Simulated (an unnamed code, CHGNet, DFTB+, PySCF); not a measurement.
# How well does each level of theory give the cohesive energy of diamond-structure Si?

Reference value: 4.68 ± 0.08 eV/atom (measured, from 0 K enthalpies of formation; zero-point vibration energy (9/8 kB θD) added; as tabulated in Csonka et al. (2009), arXiv:0903.4037).

Q: What do DFTB cp2k-nonscc, CHGNet-r²SCAN, LDA, PBE, PBE-D3(BJ), r²SCAN-D4, B3LYP (VWN-RPA form), r²SCAN0, Hartree–Fock, MP2, CCSD(T) give, and how far is each from the reference?

A: 
```
level (code)                   value (eV/atom)  cell (Å³/atom)  error (eV/atom)
-----------------------------  ---------------  --------------  ---------------
DFTB cp2k-nonscc (DFTB+)                  4.95           19.81            +0.27
CHGNet-r²SCAN                             4.59           20.14            -0.09
LDA (unnamed code)                              5.29           19.70            +0.61
PBE (PySCF)                        4.56 ± 0.04           20.50            -0.12
PBE-D3(BJ) (unnamed code)                       4.87           19.92            +0.19
r²SCAN-D4 (unnamed code)                        4.79           20.00            +0.11
B3LYP (VWN-RPA form) (unnamed code)             4.09           20.64            -0.59
r²SCAN0 (unnamed code)                          4.59           19.97            -0.09
Hartree–Fock (PySCF)               3.12 ± 0.08           20.78            -1.56
MP2 (PySCF)                         5.20 ± 0.2           19.57            +0.52
CCSD(T) (PySCF)                     4.90 ± 0.2           19.89            +0.22
```

Leaving aside DFTB cp2k-nonscc (doubt noted below), CHGNet-r²SCAN (doubt noted below): Once the reference is moved by up to 0.08 eV/atom (a margin picked here for doubts on the reference and the settings) and values within 0.03 eV/atom count as equal, the nearest can be r²SCAN0 (-0.09 eV/atom), r²SCAN-D4 (+0.11 eV/atom) or PBE (-0.12 eV/atom). CCSD(T) (+0.22 eV/atom) can't be ruled out as the nearest either, since its own bar is 0.2 eV/atom. Of all the levels compared, Hartree–Fock (-1.56 eV/atom) misses by most.

Free atoms are spin-polarised, in the lowest state found; at levels without +SOC their spin–orbit coupling is left out.  A ± on a computed value is a rough bar: the spread of its extrapolation, a floor set from checks against published values, or a statistical error. DFTB cp2k-nonscc: the free atoms are run in the same model without spin. DFTB cp2k-nonscc: this tight-binding set is not self-consistent in the charges. CHGNet-r²SCAN: free atoms can lie outside what these potentials were trained on. Each level is taken at its own relaxed cell. Cutoffs and k meshes differ between the levels. The unnamed code's density-functional and Hartree–Fock values are scalar-relativistic unless marked +SOC, with PAW data made under PBE.

Machine-learned potentials (CHGNet-r²SCAN) are trained on DFT data: a solid inside that data is no test of them.

Differences are worked out from the printed values.

The unnamed code is a program for electronic structure.
